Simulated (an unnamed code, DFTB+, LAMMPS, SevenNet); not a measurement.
**How well does each level of theory give the equilibrium lattice constant a of 2H MoS2?**

Reference value: 3.16 Å (measured, 300 K, no zero-point or thermal correction; as tabulated in arXiv:1605.07067).

| level (code) | value (Å) |
|---|---|
| REBO MoS.rebomos (LAMMPS) | 3.166 |
| DFTB cp2k-nonscc (DFTB+) | 3.270 |
| SevenNet-l3i5 | 3.189 |
| LDA (unnamed code) | 3.122 |
| PBE (unnamed code) | 3.185 |
| PBEsol (unnamed code) | ? |
| PBE-D3(BJ) (unnamed code) | 3.149 |
| PBE-D4 (unnamed code) | ? |
| rVV10 (unnamed code) | ? |
| r²SCAN (unnamed code) | 3.184 |
| r²SCAN-D4 (unnamed code) | ? |
| HSE06 (unnamed code) | 3.150 |

Problem. What belongs in the gaps?

Solution. 
- PBEsol (unnamed code), value (Å): 3.141
- PBE-D4 (unnamed code), value (Å): 3.154
- rVV10 (unnamed code), value (Å): 3.215
- r²SCAN-D4 (unnamed code), value (Å): 3.174

Differences against the reference: REBO MoS.rebomos +0.19 %, DFTB cp2k-nonscc +3.48 %, SevenNet-l3i5 +0.92 %, LDA -1.20 %, PBE +0.79 %, PBEsol -0.60 %, PBE-D3(BJ) -0.35 %, PBE-D4 -0.19 %, rVV10 +1.74 %, r²SCAN +0.76 %, r²SCAN-D4 +0.44 %, HSE06 -0.32 %.

The reference is not for a static lattice or low temperature, so close values are not ranked against it. Off by more than 1.25 %, or 1.75 % on the side where a correction would as a rule narrow the miss (bounds picked here): DFTB cp2k-nonscc (+3.48 %), rVV10 (+1.74 %).

The reference isn't brought to a static lattice, while the calculations are for one, so the differences are not the levels' errors alone. The crystal itself was run without spin with LDA, PBE, PBEsol, PBE-D3(BJ), PBE-D4, r²SCAN, HSE06; a magnetic state was not tried in these runs. DFTB cp2k-nonscc: this tight-binding set is not self-consistent in the charges. SevenNet-l3i5: trained on PBE and PBE+U data, it sets the layers about as far apart as PBE without dispersion does (c = 14.66 Å against 14.80 Å). LDA: LDA has no dispersion term either, though it tends to give short spacings of layers, chains or molecules. PBE, r²SCAN, HSE06: for a layered or molecular solid the relaxed cell lies over 5 % above the published volume, where the minimum can be shallow. PBE, PBEsol, r²SCAN, HSE06: the cell comes from a level without a dispersion term, which matters for the spacing of layers, chains or molecules. Cutoffs and k meshes differ between the levels. The unnamed code's density-functional and Hartree–Fock values are scalar-relativistic unless marked +SOC, with PAW data made under PBE.

Empirical potentials (REBO MoS.rebomos) are fitted to chosen data: where that held the value shown, agreement is built in, and what lay outside the fit can be far off. Machine-learned potentials (SevenNet-l3i5) are trained on DFT data: a solid inside that data is no test of them.

Differences are worked out from the printed values.
